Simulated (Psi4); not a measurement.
**PBE/6-311+G(d,p) run of C3H3N (acrylonitrile)**

Aim: the vertical ionisation energy of C3H3N (acrylonitrile) at PBE/6-311+G**, from 2 runs. 

The results are computed with Psi4 1.11.

**What was measured.**

From NIST CCCBDB, for the gas: dipole moment 3.87 D.

The results are compared with them further down.

## (1) The system as given

C3H3N: 7 atoms, total charge 0, spin state singlet. SMILES: `C=CC#N`. The coordinates come from a PBE0-D4/def2-TZVP relaxation.

Bond lengths: C1–C2 1.329 Å, C2–C3 1.423 Å, C3–N4 1.152 Å, C1–H5 1.083 Å, C1–H6 1.083 Å, C2–H7 1.085 Å. Angles: C1–C2–C3 122.7°, C2–C3–N4 178.9°, C1–C2–H7 121.5°, C3–C2–H7 115.8°, C2–C1–H5 121.6°, C2–C1–H6 120.6°, H5–C1–H6 117.9°.

## (2) Energy and forces at PBE/6-311+G(d,p)

File job.py:

```python
import psi4

psi4.set_memory('2200 MB')
psi4.set_num_threads(1)
psi4.set_output_file('c3h3n.out', False)

mol = psi4.geometry("""
C     -0.540840     0.829550    -0.350560
C      0.371580     0.105220     0.289410
C      0.413320    -1.315880     0.218830
N      0.465120    -2.465750     0.175380
H     -1.304630     0.366690    -0.963300
H     -0.540500     1.909410    -0.272510
H      1.135950     0.570750     0.902750
symmetry c1
no_reorient
no_com
""")

options = {'puream': True, 'e_convergence': 1e-09, 'd_convergence': 1e-08, 'scf_type': 'pk', 'dft_radial_points': 99, 'dft_spherical_points': 590}
psi4.set_options(options)

E, wfn = psi4.gradient('pbe/6-311+G**', return_wfn=True)
psi4.oeprop(wfn, 'MAYER_INDICES', 'LOWDIN_CHARGES', 'DIPOLE')
print('gradient / Eh bohr^-1')
print(E.np.round(6))
print(f'energy = {wfn.energy():.10f} Eh')
for k, v in sorted(psi4.core.scalar_variables().items()):
    print(f'{k:45s} {v:18.10f}')
```

Started as:

```bash
$ python job.py
```

c3h3n.out:

```text
[...]
  Running in c1 symmetry.
[...]
  Nuclear repulsion =   90.529370654291583
[...]
  Multiplicity = 1
[...]
  Nalpha       = 14
  Nbeta        = 14
[...]
    Number of basis functions: 106
[...]
   @RKS iter   1:  -170.24730607844671   -3.17616e-01   8.43265e-03 ADIIS/DIIS
[...]
   @RKS iter  13:  -170.66056675662111   -5.11591e-13   1.73091e-09 DIIS
[...]
    Orbital Energies [Eh]
    ---------------------
    Doubly Occupied:
       1A    -13.986157     2A     -9.942114     3A     -9.925553
       4A     -9.924524     5A     -0.841684     6A     -0.754317
       7A     -0.604516     8A     -0.494579     9A     -0.439752
      10A     -0.374989    11A     -0.352920    12A     -0.319481
      13A     -0.310472    14A     -0.271289
[...]
  @RKS Final Energy:  -170.66056675662111
   => Energetics <=
    Nuclear Repulsion Energy =             90.5293706542915828
    One-Electron Energy =                -408.1131717333357756
    Two-Electron Energy =                 170.9300231583060281
    DFT Exchange-Correlation Energy =     -24.0067888358829471
    Empirical Dispersion Energy =           0.0000000000000000
    VV10 Nonlocal Energy =                  0.0000000000000000
    Total Energy =                       -170.6605667566211082
[...]
  -Total Gradient:
     Atom            X                  Y                   Z
    ------   -----------------  -----------------  -----------------
       1        0.007487290305    -0.006878925943     0.005185018630
       2       -0.006804144900     0.009638284310    -0.004472156324
       3        0.000873860183    -0.035154539908    -0.001861361048
       4       -0.001765194436     0.038742426285     0.001447714441
       5        0.004167729838     0.002000606732     0.003303449544
       6        0.000320353208    -0.005782616932    -0.000170635596
       7       -0.004280372669    -0.002563348185    -0.003432257154
[...]
 Multipole Moments:
 ------------------------------------------------------------------------------------
     Multipole            Electronic (a.u.)      Nuclear  (a.u.)        Total (a.u.)
 ------------------------------------------------------------------------------------
 L = 1.  Multiply by 2.5417464519 to convert [e a0] to [Debye]
 Dipole X            :         -7.7542167            7.5797293           -0.1744874
 Dipole Y            :         33.0940819          -31.5585397            1.5355423
 Dipole Z            :         -3.5002315            3.4783811           -0.0218504
 Magnitude           :                                                    1.5455786
[...]
```

The script printed:

```text
gradient / Eh bohr^-1
[[ 0.007487 -0.006879  0.005185]
 [-0.006804  0.009638 -0.004472]
 [ 0.000874 -0.035155 -0.001861]
 [-0.001765  0.038742  0.001448]
 [ 0.004168  0.002001  0.003303]
 [ 0.00032  -0.005783 -0.000171]
 [-0.00428  -0.002563 -0.003432]]
energy = -170.6605667566 Eh
CURRENT ENERGY                                   -170.6605667566
CURRENT REFERENCE ENERGY                         -170.6605667566
DD SOLVATION ENERGY                                 0.0000000000
DFT FUNCTIONAL TOTAL ENERGY                      -170.6605667566
DFT TOTAL ENERGY                                 -170.6605667566
DFT VV10 ENERGY                                     0.0000000000
DFT XC ENERGY                                     -24.0067888359
GRID ELECTRONS ALPHA                               13.9999999889
GRID ELECTRONS BETA                                13.9999999889
GRID ELECTRONS TOTAL                               27.9999999778
NUCLEAR REPULSION ENERGY                           90.5293706543
ONE-ELECTRON ENERGY                              -408.1131717333
PCM POLARIZATION ENERGY                             0.0000000000
PE ENERGY                                           0.0000000000
SCF ITERATION ENERGY                             -170.6605667566
SCF ITERATIONS                                     13.0000000000
SCF TOTAL ENERGY                                 -170.6605667566
TWO-ELECTRON ENERGY                               170.9300231583
XC GRID RADIAL POINTS                              99.0000000000
XC GRID SPHERICAL POINTS                          590.0000000000
XC GRID TOTAL POINTS                           393581.0000000000
```

It took 21 s on 1 thread of AMD EPYC 9R45 (Zen 5), shared host; peak memory 0.99 GiB.

## (3) The doublet cation, same level

File c3h3n.xyz:

```xyz
7
C3H3N
C     -0.540840     0.829550    -0.350560
C      0.371580     0.105220     0.289410
C      0.413320    -1.315880     0.218830
N      0.465120    -2.465750     0.175380
H     -1.304630     0.366690    -0.963300
H     -0.540500     1.909410    -0.272510
H      1.135950     0.570750     0.902750
```

File run.py:

```python
import numpy as np
from ase.calculators.psi4 import Psi4
from ase.io import read

mol = read('c3h3n.xyz')
calc = Psi4(atoms=mol, method='pbe', basis='6-311+G**', memory='2200MB', num_threads=1, charge=1, multiplicity=2, label='calc', reference='uks')
calc.psi4.set_options({'puream': True, 'e_convergence': 1e-09, 'd_convergence': 1e-08, 'scf_type': 'pk', 'dft_radial_points': 99, 'dft_spherical_points': 590, 'maxiter': 100})
mol.calc = calc

forces = mol.get_forces()
print(f'energy: {mol.get_potential_energy():.6f} eV')
print('forces / eV A^-1')
print(np.round(forces, 5))
```

Started as:

```bash
$ python run.py
```

calc.dat (excerpt; [...] marks lines left out):

```text
[...]
  Running in c1 symmetry.
[...]
  Nuclear repulsion =   90.529370654291583
[...]
  Multiplicity = 2
[...]
  Nalpha       = 14
  Nbeta        = 13
[...]
    Number of basis functions: 106
[...]
   @UKS iter   1:  -170.05917534218034   -1.29485e-01   6.11055e-03 DIIS/ADIIS
[...]
   @UKS iter  14:  -170.26525012076669   -1.02887e-11   5.01301e-09 DIIS
[...]
   @S^2 Observed:                7.553175977E-01
[...]
  @UKS Final Energy:  -170.26525012076669
   => Energetics <=
    Nuclear Repulsion Energy =             90.5293706542915828
    One-Electron Energy =                -400.4714774859213549
    Two-Electron Energy =                 163.3774479914883955
    DFT Exchange-Correlation Energy =     -23.7005912806253214
    Empirical Dispersion Energy =           0.0000000000000000
    VV10 Nonlocal Energy =                  0.0000000000000000
    Total Energy =                       -170.2652501207666944
  UHF NO Occupations:
  HONO-2 :   12  A 1.9997554
  HONO-1 :   13  A 1.9979888
[...]
 Multipole Moments:
 ------------------------------------------------------------------------------------
     Multipole            Electronic (a.u.)      Nuclear  (a.u.)        Total (a.u.)
 ------------------------------------------------------------------------------------
 L = 1.  Multiply by 2.5417464519 to convert [e a0] to [Debye]
 Dipole X            :          0.7720328           -1.1285732           -0.3565404
 Dipole Y            :         -2.6144456            4.5956901            1.9812445
 Dipole Z            :          0.3974633           -0.5253293           -0.1278660
 Magnitude           :                                                    2.0171268
[...]
  -Total Gradient:
     Atom            X                  Y                   Z
    ------   -----------------  -----------------  -----------------
       1        0.047625062925    -0.033217026457     0.033735582571
       2       -0.048894048094     0.060077003420    -0.032768645632
       3        0.004857386156    -0.097329954395    -0.003317182559
       4       -0.003449259858     0.079224211065     0.003084161555
       5        0.006569178192     0.002366045226     0.005153876225
       6        0.000262524139    -0.008479959255    -0.000411527232
       7       -0.006971162355    -0.002638653865    -0.005476387250
[...]
```

On the terminal:

```text
energy: -4633.153448 eV
forces / eV A^-1
[[-2.44898  1.70809 -1.73475]
 [ 2.51423 -3.08928  1.68503]
 [-0.24978  5.00491  0.17058]
 [ 0.17737 -4.07387 -0.15859]
 [-0.3378  -0.12167 -0.26502]
 [-0.0135   0.43606  0.02116]
 [ 0.35847  0.13569  0.28161]]
```

Run time: 33 s. Hardware: 1 thread of AMD EPYC 9R45 (Zen 5), shared host; peak memory 1 GiB.

## (4) Summary of results

At PBE/6-311+G**:

```
                                          quantity          value
                       singlet C3H3N: total energy  -170.66057 Eh
                      singlet C3H3N: dipole moment         3.93 D
                        singlet C3H3N: HOMO energy       -7.38 eV
                        singlet C3H3N: LUMO energy       -2.72 eV
                      singlet C3H3N: HOMO–LUMO gap        4.66 eV
           singlet C3H3N: largest force on an atom     1.996 eV/Å
                      doublet cation: total energy  -170.26525 Eh
doublet cation: HOMO energy (highest over α and β)      -15.29 eV
 doublet cation: LUMO energy (lowest over α and β)      -14.15 eV
                              doublet cation: ⟨S²⟩          0.755
          doublet cation: largest force on an atom     5.014 eV/Å
vertical ionisation energy (to the doublet cation)      10.757 eV
```

Removing an electron at fixed nuclei costs 10.76 eV (1038 kJ/mol). The largest force (singlet C3H3N) is 2.00 eV/Å: the shape isn't a stationary point for this species at this level. −ε(HOMO) before ionisation, 7.38 eV, is 3.37 eV below this ionisation energy. At PBE/6-311+G**: Experiment gives 3.87 D for the dipole moment (NIST CCCBDB), so the computed value is 0.06 D (1.5 %) too high.
